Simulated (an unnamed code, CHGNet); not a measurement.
**Formation enthalpy of zinc-blende ZnSe: levels of theory against measurement**

Reference value: -0.85 eV/atom (measured, 298 K, not corrected to a static lattice; as tabulated in Zhang et al. (2018), doi:10.1038/s41524-018-0065-z).

```
level (code)        value (eV/atom)
------------------  ---------------
CHGNet-r²SCAN                -0.848
LDA (unnamed code)                      ?
PBE (unnamed code)                 -0.714
PBE-D4 (unnamed code)              -0.680
r²SCAN (unnamed code)              -0.851
r²SCAN-D4 (unnamed code)           -0.844
HSE06 (unnamed code)                    ?
```

What belongs in the gaps?


- LDA (unnamed code), value (eV/atom): -0.668
- HSE06 (unnamed code), value (eV/atom): -0.876

Differences against the reference: CHGNet-r²SCAN +0.002 eV/atom, LDA +0.182 eV/atom, PBE +0.136 eV/atom, PBE-D4 +0.170 eV/atom, r²SCAN -0.001 eV/atom, r²SCAN-D4 +0.006 eV/atom, HSE06 -0.026 eV/atom.

Once the reference is moved by up to 0.030 eV/atom (a margin picked here for doubts on the reference and the settings, and for temperature and zero-point motion) and values within 0.010 eV/atom count as equal, the nearest can be r²SCAN (-0.001 eV/atom), CHGNet-r²SCAN (+0.002 eV/atom), r²SCAN-D4 (+0.006 eV/atom) or HSE06 (-0.026 eV/atom). Farthest off among them: LDA (+0.182 eV/atom). Within 0.1 eV/atom: CHGNet-r²SCAN, r²SCAN, r²SCAN-D4, HSE06.

The measured value isn't corrected to a static lattice, so vibrations enter the comparison.  HSE06: exact exchange on metals is sensitive to the k mesh and can open a false gap. ZnSe is taken at each level's own relaxed cell; the HSE06 energy of the zinc metal reference comes from a single-point run. The unnamed code's density-functional and Hartree–Fock values are scalar-relativistic unless marked +SOC, with PAW data made under PBE.

Machine-learned potentials (CHGNet-r²SCAN) are trained on DFT data: a solid inside that data is no test of them.

Differences are worked out from the printed values.
